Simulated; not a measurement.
**BSiH5 (singlet): one geometry, many settings at distance B1–H4 along a hydrogen transfer = 1.194 Å**

Aim: run BSiH5 (singlet) at one geometry under a spread of methods and options, and see what each costs and gives.

Computed with an electronic-structure code, Gaussian basis. Level: the settings change from run to run.

11 further runs of the same task are left out: 1 for a mislabelled method, 9 that didn't finish, 1 set aside as unsound or not needed.

### 1 The system

The geometry derives from fragments relaxed apart (PBE0/def2-TZVP) and kept rigid, so it is no stationary point. A hydrogen atom is moved between rigid fragments.

7 atoms, charge 0, spin multiplicity 1.

Atoms are counted from 1 here; the program's logs count them from 0.

Bond lengths: B1–H2 1.193 Å, B1–H3 1.193 Å, B1–H4 1.193 Å, Si5–H6 1.526 Å, Si5–H7 1.526 Å. Angles: H2–B1–H3 120.0°, H2–B1–H4 120.0°, H3–B1–H4 120.0°, H6–Si5–H7 91.2°.

### 2 CCSD(T) on RHF/cc-pVDZ

File in.yaml:

```yaml
crystal:
  periodic: [false, false, false]
  atoms:
    - {symbol: B, position_ang: [-2.112895, 0.040114, 0.000000]}
    - {symbol: H, position_ang: [-2.709628, 1.073685, 0.000000]}
    - {symbol: H, position_ang: [-2.709629, -0.993457, 0.000000]}
    - {symbol: H, position_ang: [-0.919430, 0.040114, 0.000000]}
    - {symbol: Si, position_ang: [0.930105, 0.040114, 0.000000]}
    - {symbol: H, position_ang: [1.542285, -0.834170, 1.090012]}
    - {symbol: H, position_ang: [1.542285, -0.834170, -1.090012]}
basis:
  gaussian: {orbitals: cc-pVDZ}
magnetization: {spin_polarized: false}
correlation: {method: ccsd_t, electrons: valence}
output: {forces: true}
```

The run is started by

```sh
$ dft run in.yaml --threads 1 --pin off --events-out ev --progress --plain --max-ram 2393MiB
```

Output:

```text
Functional definition: HF
  name "HF"
  cite "Fock, Z. Phys. 61, 126 (1930) doi:10.1007/BF01340294"
  parent pbe
  exchange = exact_x
  correlation = 0
530 factors; integrals over basis functions are off by at most 1.3e-3 eV
mean field evaluation 1: about -8608.1271 eV, gradient 1.3e1 eV
mean field evaluation 2: about -8608.1283 eV, gradient 1.3e1 eV
mean field evaluation 4: about -8609.1186 eV, gradient 7.9e-1 eV
mean field evaluation 8: about -8609.1236 eV, gradient 1.1e-3 eV
mean field evaluation 16: about -8609.1236 eV, gradient 2.3e-6 eV
mean field -8609.12364974 eV, -316.3794586544 hartree, gradient 2.3e-6 eV, S^2 0.000000; 0 other end points of the search recorded, 0 dependent functions left out; unrestricted orbitals would lower it
6 core orbitals not correlated: weight in the atoms' cores, before any rotation towards them, 1.000 or more for the frozen orbitals, at most 0.000 for the correlated occupied ones
reference -8609.12364974 eV, -316.3794586544 hartree; 6, 6 occupied and 45, 45 virtual orbitals, 530 factors
second order -5.15959859 eV of doubles, -0.00000000 eV of singles
cycle   1  -6.14628612 eV  change   -9.9e-1 eV  update   7.5e-2
cycle   2  -6.50944461 eV  change   -3.6e-1 eV  update   2.8e-2
cycle   3  -6.52240014 eV  change   -1.3e-2 eV  update   8.7e-3
cycle   4  -6.52097132 eV  change    1.4e-3 eV  update   3.9e-3
cycle   5  -6.52093333 eV  change    3.8e-5 eV  update   1.8e-3
cycle   6  -6.52091961 eV  change    1.4e-5 eV  update   1.0e-3
cycle   7  -6.52090940 eV  change    1.0e-5 eV  update   6.2e-4
cycle   8  -6.52104243 eV  change   -1.3e-4 eV  update   2.7e-4
cycle   9  -6.52100988 eV  change    3.3e-5 eV  update   1.1e-4
cycle  10  -6.52097301 eV  change    3.7e-5 eV  update   3.7e-5
cycle  11  -6.52097716 eV  change   -4.2e-6 eV  update   1.3e-5
cycle  12  -6.52097789 eV  change   -7.3e-7 eV  update   4.9e-6
cycle  13  -6.52098067 eV  change   -2.8e-6 eV  update   1.7e-6
perturbative correction -0.13850251 eV, -0.0050898733 hartree
the calculation of the forces begins
Total energy: -8615.78313292 eV, -316.6241901471 hartree
Atom 0 at    -2.112895     0.040114     0.000000 Å, force    -1.261543    -0.530566    -0.000000 eV/Å
Atom 1 at    -2.709628     1.073685     0.000000 Å, force     0.103097     0.381723     0.000000 eV/Å
Atom 2 at    -2.709629    -0.993457     0.000000 Å, force    -0.141253    -0.322839     0.000000 eV/Å
Atom 3 at    -0.919430     0.040114     0.000000 Å, force     0.042980    -0.136621    -0.000000 eV/Å
Atom 4 at     0.930105     0.040114     0.000000 Å, force     2.256929     1.467294    -0.000000 eV/Å
Atom 5 at     1.542285    -0.834170     1.090012 Å, force    -0.500105    -0.429495     0.231247 eV/Å
Atom 6 at     1.542285    -0.834170    -1.090012 Å, force    -0.500105    -0.429495    -0.231247 eV/Å
Dipole moment:    -0.403640    -0.058113     0.000000 e Å
```

Wall time 2.4 s (1 thread of Arm Neoverse V2, shared host).

From the report: correlation -6.6595 eV; T1 0.013; largest double amplitude 0.08.

### 3 MP2 on UHF/cc-pVDZ

in.yaml, as its differences from that of step 2:

```diff
@@ -12,4 +12,3 @@
   gaussian: {orbitals: cc-pVDZ}
-magnetization: {spin_polarized: false}
-correlation: {method: ccsd_t, electrons: valence}
-output: {forces: true}
+magnetization: {spin_polarized: true, initial_magnetization: 0}
+correlation: {method: mp2, electrons: outside_noble_gas}
```

Launched as before.

Output:

```text
Functional definition: HF
  name "HF"
  cite "Fock, Z. Phys. 61, 126 (1930) doi:10.1007/BF01340294"
  parent pbe
  exchange = exact_x
  correlation = 0
530 factors; integrals over basis functions are off by at most 1.3e-3 eV
mean field evaluation 1: about -8608.0991 eV, gradient 9.2e0 eV
mean field evaluation 2: about -8608.1241 eV, gradient 9.3e0 eV
mean field evaluation 4: about -8609.1181 eV, gradient 5.7e-1 eV
mean field evaluation 8: about -8609.1236 eV, gradient 1.0e-3 eV
mean field evaluation 16: about -8609.1330 eV, gradient 9.0e-3 eV
mean field evaluation 32: about -8609.1305 eV, gradient 1.2e-1 eV
mean field -8609.13305305 eV, -316.3798042198 hartree, gradient 1.9e-6 eV, S^2 0.143011; 3 other end points of the search recorded, 0 dependent functions left out
6 core orbitals not correlated: weight in the atoms' cores, before any rotation towards them, 1.000 or more for the frozen orbitals, at most 0.000 for the correlated occupied ones
reference -8609.13305305 eV, -316.3798042198 hartree; 6, 6 occupied and 45, 45 virtual orbitals, 530 factors
second order -5.07843108 eV of doubles, -0.00000000 eV of singles
Total energy: -8614.21148414 eV, -316.5664331198 hartree
```

Wall time 0.69 s (1 thread of Arm Neoverse V2, shared host).

From the report: ⟨S²⟩ of the determinant 0.143 (pure singlet: 0.00).

### 4 CCSDT(Q) on RHF/STO-3G

in.yaml, as its differences from that of step 3:

```diff
@@ -11,4 +11,5 @@
 basis:
-  gaussian: {orbitals: cc-pVDZ}
-magnetization: {spin_polarized: true, initial_magnetization: 0}
-correlation: {method: mp2, electrons: outside_noble_gas}
+  gaussian: {orbitals: STO-3G}
+magnetization: {spin_polarized: false}
+correlation: {method: ccsdt_q, electrons: all, diis_vectors: 4}
+output: {forces: true}
```

The command is unchanged.

Output:

```text
Functional definition: HF
  name "HF"
  cite "Fock, Z. Phys. 61, 126 (1930) doi:10.1007/BF01340294"
  parent pbe
  exchange = exact_x
  correlation = 0
312 factors; integrals over basis functions are off by at most 3.5e-8 eV
mean field evaluation 1: about -8508.1001 eV, gradient 1.3e1 eV
mean field evaluation 2: about -8508.1184 eV, gradient 1.3e1 eV
mean field evaluation 4: about -8509.1096 eV, gradient 5.7e-1 eV
mean field evaluation 8: about -8509.1112 eV, gradient 8.6e-7 eV
mean field evaluation 16: about -8509.1112 eV, gradient 5.9e-7 eV
mean field -8509.11120303 eV, -312.7040690286 hartree, gradient 5.9e-7 eV, S^2 0.000000; 0 other end points of the search recorded, 0 dependent functions left out; unrestricted orbitals would lower it
reference -8509.11120303 eV, -312.7040690286 hartree; 12, 12 occupied and 7, 7 virtual orbitals, 312 factors
second order -2.08957032 eV of doubles, -0.00000000 eV of singles
cycle   1  -2.69331979 eV  change   -6.0e-1 eV  update   6.9e-2
cycle   2  -3.06335315 eV  change   -3.7e-1 eV  update   3.0e-2
cycle   3  -3.07425743 eV  change   -1.1e-2 eV  update   7.8e-3
cycle   4  -3.07764511 eV  change   -3.4e-3 eV  update   3.8e-3
cycle   5  -3.07811639 eV  change   -4.7e-4 eV  update   1.7e-3
cycle   6  -3.07693656 eV  change    1.2e-3 eV  update   8.2e-4
cycle   7  -3.07687569 eV  change    6.1e-5 eV  update   3.8e-4
cycle   8  -3.07710881 eV  change   -2.3e-4 eV  update   1.4e-4
cycle   9  -3.07724059 eV  change   -1.3e-4 eV  update   7.5e-5
cycle  10  -3.07735485 eV  change   -1.1e-4 eV  update   3.9e-5
cycle  11  -3.07736800 eV  change   -1.3e-5 eV  update   1.8e-5
cycle  12  -3.07736967 eV  change   -1.7e-6 eV  update   1.0e-5
cycle  13  -3.07736639 eV  change    3.3e-6 eV  update   5.0e-6
cycle  14  -3.07736470 eV  change    1.7e-6 eV  update   2.7e-6
perturbative correction -0.00141734 eV, -0.0000520863 hartree
the calculation of the forces begins
Total energy: -8512.18998507 eV, -312.8172121817 hartree
Atom 0 at    -2.112895     0.040114     0.000000 Å, force    -1.388257    -0.382832    -0.000000 eV/Å
Atom 1 at    -2.709628     1.073685     0.000000 Å, force     0.216995    -0.219190     0.000000 eV/Å
Atom 2 at    -2.709629    -0.993457     0.000000 Å, force     0.086151     0.231347     0.000000 eV/Å
Atom 3 at    -0.919430     0.040114     0.000000 Å, force    -0.930055    -0.069073    -0.000000 eV/Å
Atom 4 at     0.930105     0.040114     0.000000 Å, force     3.393382     0.289920     0.000000 eV/Å
Atom 5 at     1.542285    -0.834170     1.090012 Å, force    -0.689108     0.074914    -0.496738 eV/Å
Atom 6 at     1.542285    -0.834170    -1.090012 Å, force    -0.689108     0.074914     0.496739 eV/Å
Dipole moment:    -0.164758     0.007843    -0.000000 e Å
```

Wall time 18 s (1 thread of Arm Neoverse V2, shared host); peak memory 0.25 GiB.

From the report: correlation -3.0788 eV; T1 0.005; largest double amplitude 0.12.

### 5 BCCD on UHF/cc-pVDZ

in.yaml, as its differences from that of step 4:

```diff
@@ -11,5 +11,6 @@
 basis:
-  gaussian: {orbitals: STO-3G}
-magnetization: {spin_polarized: false}
-correlation: {method: ccsdt_q, electrons: all, diis_vectors: 4}
+  gaussian: {orbitals: cc-pVDZ}
+magnetization: {spin_polarized: true, initial_magnetization: 0}
+correlation: {method: bccd, electrons: outside_noble_gas}
+accuracy: high
 output: {forces: true}
```

Launched as before.

Output:

```text
Functional definition: HF
  name "HF"
  cite "Fock, Z. Phys. 61, 126 (1930) doi:10.1007/BF01340294"
  parent pbe
  exchange = exact_x
  correlation = 0
1273 factors; integrals over basis functions are off by at most 3.7e-9 eV
mean field evaluation 1: about -8608.1007 eV, gradient 9.2e0 eV
mean field evaluation 2: about -8608.1243 eV, gradient 9.3e0 eV
mean field evaluation 4: about -8609.1183 eV, gradient 5.7e-1 eV
mean field evaluation 8: about -8609.1237 eV, gradient 9.3e-4 eV
mean field evaluation 16: about -8609.1304 eV, gradient 3.7e-1 eV
mean field evaluation 32: about -8609.0839 eV, gradient 5.6e-1 eV
mean field evaluation 64: about -8605.3353 eV, gradient 1.1e1 eV
mean field evaluation 96: about -8607.5034 eV, gradient 4.4e-3 eV
mean field evaluation 128: about -8606.9722 eV, gradient 5.6e-3 eV
mean field evaluation 160: about -8607.5029 eV, gradient 1.1e-1 eV
mean field evaluation 192: about -8606.9654 eV, gradient 3.9e-1 eV
mean field -8609.13307530 eV, -316.3798050374 hartree, gradient 2.7e-8 eV, S^2 0.143017; 6 other end points of the search recorded, 0 dependent functions left out
determinant -8609.13307530 eV, -316.3798050374 hartree, with singles and doubles -8615.62984928 eV, -316.6185570775 hartree
determinant -8607.50339545 eV, -316.3199154075 hartree, with singles and doubles -8613.76660092 eV, -316.5500839632 hartree
determinant -8606.97223943 eV, -316.3003957839 hartree, with singles and doubles -8613.24247400 eV, -316.5308226542 hartree
6 core orbitals not correlated: weight in the atoms' cores, before any rotation towards them, 1.000 or more for the frozen orbitals, at most 0.000 for the correlated occupied ones
reference -8609.13307530 eV, -316.3798050374 hartree; 6, 6 occupied and 45, 45 virtual orbitals, 1273 factors
second order -5.07847678 eV of doubles, -0.00000000 eV of singles
cycle   1  -6.51708321 eV  change   -2.0e-2 eV  update   1.6e-2
cycle   2  -6.50738805 eV  change    9.7e-3 eV  update   9.2e-3
cycle   3  -6.50383002 eV  change    3.6e-3 eV  update   6.8e-3
cycle   4  -6.50530397 eV  change   -1.5e-3 eV  update   5.0e-3
cycle   5  -6.50681635 eV  change   -1.5e-3 eV  update   3.2e-3
cycle   6  -6.50602270 eV  change    7.9e-4 eV  update   1.6e-3
cycle   7  -6.50591921 eV  change    1.0e-4 eV  update   5.8e-4
cycle   8  -6.50609900 eV  change   -1.8e-4 eV  update   2.2e-4
cycle   9  -6.50608335 eV  change    1.6e-5 eV  update   1.0e-4
cycle  10  -6.50604445 eV  change    3.9e-5 eV  update   5.9e-5
cycle  11  -6.50603369 eV  change    1.1e-5 eV  update   3.5e-5
cycle  12  -6.50604079 eV  change   -7.1e-6 eV  update   1.7e-5
cycle  13  -6.50604767 eV  change   -6.9e-6 eV  update   5.9e-6
cycle  14  -6.50604621 eV  change    1.5e-6 eV  update   2.2e-6
cycle  15  -6.50604575 eV  change    4.5e-7 eV  update   1.0e-6
cycle  16  -6.50604586 eV  change   -1.0e-7 eV  update   5.7e-7
cycle  17  -6.50604610 eV  change   -2.4e-7 eV  update   2.5e-7
cycle  18  -6.50604621 eV  change   -1.0e-7 eV  update   1.4e-7
cycle  19  -6.50604622 eV  change   -1.6e-8 eV  update   7.2e-8
cycle  20  -6.50604623 eV  change   -1.1e-8 eV  update   3.4e-8
cycle  21  -6.50604614 eV  change    9.3e-8 eV  update   1.0e-7
cycle  22  -6.50604615 eV  change   -6.9e-9 eV  update   3.9e-8
cycle  23  -6.50604616 eV  change   -7.3e-9 eV  update   1.5e-8
cycle  24  -6.50604616 eV  change   -4.3e-9 eV  update   6.1e-9
cycle  25  -6.50604616 eV  change   -1.1e-9 eV  update   2.1e-9
cycle  26  -6.50604616 eV  change  -5.0e-11 eV  update  8.6e-10
the calculation of the forces begins
Total energy: -8615.63912146 eV, -316.6188978238 hartree
Atom 0 at    -2.112895     0.040114     0.000000 Å, force    -1.227876    -0.529351    -0.000000 eV/Å
Atom 1 at    -2.709628     1.073685     0.000000 Å, force     0.115690     0.358097    -0.000000 eV/Å
Atom 2 at    -2.709629    -0.993457     0.000000 Å, force    -0.128244    -0.299653     0.000000 eV/Å
Atom 3 at    -0.919430     0.040114     0.000000 Å, force    -0.067568    -0.148020    -0.000000 eV/Å
Atom 4 at     0.930105     0.040114     0.000000 Å, force     2.348588     1.451963     0.000000 eV/Å
Atom 5 at     1.542285    -0.834170     1.090012 Å, force    -0.520295    -0.416518     0.213817 eV/Å
Atom 6 at     1.542285    -0.834170    -1.090012 Å, force    -0.520295    -0.416518    -0.213817 eV/Å
Dipole moment:    -0.404786    -0.060005     0.000000 e Å
```

Run time: 32 s. Hardware: 1 thread of Arm Neoverse V2, shared host; peak memory 0.57 GiB.

From the report: ⟨S²⟩ of the determinant 0.143 (pure singlet: 0.00); correlation -6.5060 eV; largest double amplitude 0.08.

### 6 The runs in one table

| level | correlated | functions | energy (eV) | time |
| --- | --- | --- | --- | --- |
| CCSD(T) on RHF/cc-pVDZ | valence | 57 | -8615.7831 | 2.4 s |
| MP2 on UHF/cc-pVDZ | outside noble gas | 57 | -8614.2115 | 0.69 s |
| CCSDT(Q) on RHF/STO-3G | all | 19 | -8512.1900 | 18 s |
| BCCD on UHF/cc-pVDZ | outside noble gas | 57 | -8615.6391 | 32 s |

### 7 Outcome

| quantity | value |
| --- | --- |
| runs | 4 |
| quickest | MP2 on UHF/cc-pVDZ, 0.69 s |
| slowest | BCCD on UHF/cc-pVDZ, 32 s |

Total energies in different bases, with other cores or another treatment of relativity can't be set against each other. BCCD on UHF/cc-pVDZ took 46 times as long as MP2 on UHF/cc-pVDZ; the jobs differ in more than the method.
